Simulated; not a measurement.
# SiP+ (singlet): the correlation ladder at distance Si1–P2 = 5.026 Å, cc-pVDZ, part 2 of 2

Gaussian basis; cc-pVDZ, core rule «outside noble gas», up to 10 orbitals frozen. The steps go on from the part before.

**11. CASSCF and NEVPT2, 2 electrons in 2 orbitals**

The input, in.yaml:

```yaml
crystal:
  periodic: [false, false, false]
  atoms:
    - {symbol: Si, position_ang: [0.000000, 0.000000, 0.000000]}
    - {symbol: P, position_ang: [0.000000, 0.000000, 5.026000]}
basis:
  gaussian: {orbitals: cc-pVDZ}
total_charge: 1
correlation: {method: sc_nevpt2, electrons: outside_noble_gas, active_space: {window: {electrons: 2, orbitals: 2}}}
```

On the command line:

```bash
$ dft run in.yaml --threads 1 --pin off --events-out ev --progress --plain --max-ram 3968MiB --backend cpu
```

The program printed, shortened:

```text
Functional definition: HF
  name "HF"
  cite "Fock, Z. Phys. 61, 126 (1930) doi:10.1007/BF01340294"
  parent pbe
[...]
378 factors; integrals over basis functions are off by at most 1.5e-4 eV
[...]
mean field -17118.47022140 eV, -629.0921773208 hartree, gradient 1.2e-6 eV, S^2 0.000000; 24 other end points of the search recorded, 0 dependent functions left out; unrestricted orbitals would lower it
reference -17118.47022140 eV, -629.0921773208 hartree; 14, 14 occupied and 22, 22 virtual orbitals, 378 factors
state -17121.09459769 eV, -629.1886213705 hartree
state -17121.09459769 eV, -629.1886213705 hartree; corrected -17124.17632072 eV, -629.3018726027 hartree
Total energy: -17124.17632072 eV, -629.3018726027 hartree
```

Wall time 3 s (1 thread of AMD EPYC 7R13, shared host).

From the report: 4 determinants; active occupations 1.00, 1.00.

**12. CASSCF and MRCISD+Q, 8 electrons in 8 orbitals**

The input, in.yaml:

```yaml
crystal:
  periodic: [false, false, false]
  atoms:
    - {symbol: Si, position_ang: [0.000000, 0.000000, 0.000000]}
    - {symbol: P, position_ang: [0.000000, 0.000000, 5.026000]}
basis:
  gaussian: {orbitals: cc-pVDZ}
total_charge: 1
correlation: {method: fic_mrcisd_q, electrons: outside_noble_gas, active_space: {window: {electrons: 8, orbitals: 8}, shells: [{species: P, l: s, shell: 3}, {species: P, l: p, shell: 3}, {species: Si, l: s, shell: 3}, {species: Si, l: p, shell: 3}]}}
```

Launched as before.

The program printed, shortened:

```text
Functional definition: HF
  name "HF"
  cite "Fock, Z. Phys. 61, 126 (1930) doi:10.1007/BF01340294"
  parent pbe
[...]
620 factors; integrals over basis functions are off by at most 1.1e-7 eV
[...]
mean field -17118.47024837 eV, -629.0921783117 hartree, gradient 2.3e-6 eV, S^2 0.000000; 23 other end points of the search recorded, 0 dependent functions left out; unrestricted orbitals would lower it
reference -17118.47024837 eV, -629.0921783117 hartree; 14, 14 occupied and 22, 22 virtual orbitals, 620 factors
state -17122.33189018 eV, -629.2340910305 hartree
contracted CI cycle   1: correlation 0.00000000 eV, 0.0000000000 hartree, residual 1.10e1 eV
contracted CI cycle   2: correlation -2.92495404 eV, -0.1074900782 hartree, residual 2.17e0 eV
contracted CI cycle   3: correlation -3.03151475 eV, -0.1114061122 hartree, residual 3.41e-1 eV
contracted CI cycle   4: correlation -3.03439093 eV, -0.1115118098 hartree, residual 8.84e-2 eV
contracted CI cycle   5: correlation -3.03458659 eV, -0.1115190003 hartree, residual 2.11e-2 eV
contracted CI cycle   6: correlation -3.03459794 eV, -0.1115194172 hartree, residual 5.37e-3 eV
contracted CI cycle   7: correlation -3.03459866 eV, -0.1115194437 hartree, residual 1.64e-3 eV
contracted CI cycle   8: correlation -3.03459873 eV, -0.1115194465 hartree, residual 4.32e-4 eV
state -17122.33189018 eV, -629.2340910305 hartree; corrected -17125.61499668 eV, -629.3547429693 hartree
Total energy: -17125.61499668 eV, -629.3547429693 hartree
Checks for a lower state left out: starts, orbital_swaps
```

Wall time 4.5 s (1 thread of AMD EPYC 7R13, shared host).

From the report: 1,184 determinants; active occupations 2.00, 1.93, 1.49, 1.00, 1.00, 0.51, 0.04, 0.04.

**13. CASSCF and NEVPT2, 8 electrons in 8 orbitals**

The input, in.yaml:

```yaml
crystal:
  periodic: [false, false, false]
  atoms:
    - {symbol: Si, position_ang: [0.000000, 0.000000, 0.000000]}
    - {symbol: P, position_ang: [0.000000, 0.000000, 5.026000]}
basis:
  gaussian: {orbitals: cc-pVDZ}
total_charge: 1
correlation: {method: sc_nevpt2, electrons: outside_noble_gas, active_space: {window: {electrons: 8, orbitals: 8}, shells: [{species: P, l: s, shell: 3}, {species: P, l: p, shell: 3}, {species: Si, l: s, shell: 3}, {species: Si, l: p, shell: 3}]}}
```

Same command.

The program printed, shortened:

```text
Functional definition: HF
  name "HF"
  cite "Fock, Z. Phys. 61, 126 (1930) doi:10.1007/BF01340294"
  parent pbe
[...]
620 factors; integrals over basis functions are off by at most 1.1e-7 eV
[...]
mean field -17118.47024837 eV, -629.0921783117 hartree, gradient 2.3e-6 eV, S^2 0.000000; 23 other end points of the search recorded, 0 dependent functions left out; unrestricted orbitals would lower it
reference -17118.47024837 eV, -629.0921783117 hartree; 14, 14 occupied and 22, 22 virtual orbitals, 620 factors
state -17122.33189018 eV, -629.2340910305 hartree
state -17122.33189018 eV, -629.2340910305 hartree; corrected -17124.70976850 eV, -629.3214764471 hartree
Total energy: -17124.70976850 eV, -629.3214764471 hartree
Checks for a lower state left out: starts, orbital_swaps
```

It took 3.9 s on 1 thread of AMD EPYC 7R13, shared host.

From the report: 1,184 determinants; active occupations 2.00, 1.93, 1.49, 1.00, 1.00, 0.51, 0.04, 0.04.

**14. Full CI**

The input, in.yaml:

```yaml
crystal:
  periodic: [false, false, false]
  atoms:
    - {symbol: Si, position_ang: [0.000000, 0.000000, 0.000000]}
    - {symbol: P, position_ang: [0.000000, 0.000000, 5.026000]}
basis:
  gaussian: {orbitals: cc-pVDZ}
total_charge: 1
correlation: {method: fci, electrons: outside_noble_gas}
```

On the command line:

```bash
$ dft run in.yaml --threads 2 --pin off --events-out ev --progress --plain --max-ram 23808MiB --backend cuda --devices 0, --max-vram 18GiB
```

The program printed, shortened:

```text
Functional definition: HF
  name "HF"
  cite "Fock, Z. Phys. 61, 126 (1930) doi:10.1007/BF01340294"
  parent pbe
[...]
620 factors; integrals over basis functions are off by at most 1.1e-7 eV
[...]
mean field -17118.47024837 eV, -629.0921783117 hartree, gradient 2.5e-6 eV, S^2 0.000000; 24 other end points of the search recorded, 0 dependent functions left out; unrestricted orbitals would lower it
[...]
determinant -17118.47024837 eV, -629.0921783117 hartree, with singles and doubles -17124.01982387 eV, -629.2961214498 hartree
determinant -17117.95884367 eV, -629.0733845355 hartree, with singles and doubles -17123.81095666 eV, -629.2884457213 hartree
determinant -17117.84480424 eV, -629.0691936638 hartree, with singles and doubles -17123.71225124 eV, -629.2848183639 hartree
determinant -17117.51303386 eV, -629.0570013272 hartree, with singles and doubles -17122.37268090 eV, -629.2355900619 hartree
determinant -17118.47024837 eV, -629.0921783117 hartree, with singles and doubles -17124.64121064 eV, -629.3189569924 hartree
determinant -17117.95884367 eV, -629.0733845355 hartree, with singles and doubles -17124.74829419 eV, -629.3228922401 hartree
determinant -17117.84480424 eV, -629.0691936638 hartree, with singles and doubles -17124.73089206 eV, -629.3222527237 hartree
unrestricted determinant -17122.70178009 eV, -629.2476842341 hartree, S^2 2.0451
10 core orbitals not correlated: weight in the atoms' cores, before any rotation towards them, 1.000 or more for the frozen orbitals, at most 0.000 for the correlated occupied ones
reference -17118.47024837 eV, -629.0921783117 hartree; 4, 4 occupied and 22, 22 virtual orbitals, 620 factors
state -17125.62192127 eV, -629.3549974433 hartree
10 core orbitals not correlated: weight in the atoms' cores, before any rotation towards them, 1.000 or more for the frozen orbitals, at most 0.000 for the correlated occupied ones
state -17125.62501686 eV, -629.3551112042 hartree
Total energy: -17125.62501686 eV, -629.3551112042 hartree
```

It took 84 s on 1 × H100 (card shared with other runs) with 2 threads of AMD EPYC 7R13, shared host; peak host memory 0.81 GiB.

From the report: 55,883,796 determinants, symmetry A1.

**15. How many determinants matter**

Natural occupations of the FCI state about the gap (report; correlated orbitals 1 to 10): 1.942, 1.903, 1.415, 1.000, 0.865, 0.563, 0.097, 0.087, 0.018, 0.012. The count of effectively unpaired electrons, Σ n²(2 − n)², is 3.42; a single determinant of this spin has 0.

**16. Misses and costs**

The yardstick is full CI for this spin, exact in this basis with these frozen cores. Rows without a time are mean-field rows or come out of runs for another level: lower rungs of the coupled-cluster runs, CASSCF and MRCISD of the multireference runs, or the Hartree-Fock search.

Differences are taken before rounding.

```csv
method,energy from the lowest RHF (kcal/mol),from FCI (kcal/mol),time
RMP2,-190.24,-25.25,
CISD,-115.59,+49.40,1.2 s
RCCSD,-140.22,+24.78,
RCCSD(T),-246.12,-81.12,5.5 s
BCCD(T),-168.41,-3.41,6 s
RCCSDT,-163.64,+1.35,
RCCSDT(Q),-166.02,-1.03,9.5 s
RCCSDTQ,-164.67,+0.33,17 s (GPU)
FCI,-164.99,0,84 s (GPU)
```

Some runs used a GPU and others CPU threads alone; cost is compared among the CPU runs only.

Among the levels timed on like hardware, those that no quicker one beats, quickest first: CISD (1.2 s, +49.40 kcal/mol); BCCD(T) (6 s, -3.41 kcal/mol); RCCSDT(Q) (9.5 s, -1.03 kcal/mol).

Left out of the table: CASSCF pair, NEVPT2 pair, MRCISD pair, MRCISD+Q pair, CASSCF valence, NEVPT2 valence, MRCISD valence, MRCISD+Q valence (the active space lost an orbital or holds another state than full CI finds).

Left out of the table: RHF, UHF, UMP2, UCCSD, UCCSD(T), UCCSDT, UCCSDT(Q) (another determinant or state than the rows shown). UCCSDT(Q) lies 1.72 eV below the table's zero, so the state tabled may not be the lowest.

The program flags RCCSD(T), BCCD(T), RCCSDT(Q), RCCSDTQ as in doubt (see the logs), so those rows may rest on another solution.

**17. Results**

What follows sums up all 2 parts.

```
                         quantity            value
          FCI from the RHF energy       -7.1548 eV
                    RMP2 from FCI  -25.25 kcal/mol
                   RCCSD from FCI  +24.78 kcal/mol
                RCCSD(T) from FCI  -81.12 kcal/mol
               RCCSDT(Q) from FCI   -1.03 kcal/mol
levels within 1 kcal/mol (43 meV)          RCCSDTQ
                    T1 diagnostic            0.185
   effectively unpaired electrons             3.42
```

RCCSD(T) misses by -81.12 kcal/mol, 49.2 % of the correlation energy. RMP2, RCCSD(T), BCCD(T), RCCSDT(Q) fall below full CI, which methods that aren't variational can do. With 3.4 effectively unpaired electrons against 0 the state is strongly multireference. Coupled cluster took another determinant than the lowest Hartree-Fock one. These misses are within one basis, not against nature.

The restricted and unrestricted ladders end 1.67 eV apart at CCSDT(Q), which points to two states or an unsound top rung; rows of one don't measure the error of the other.

RCCSDT(Q) reaches 1.03 kcal/mol from the reference in 9.5 s; the quickest level in the cost chart, CISD, takes 1.2 s and misses by 49.40 kcal/mol.
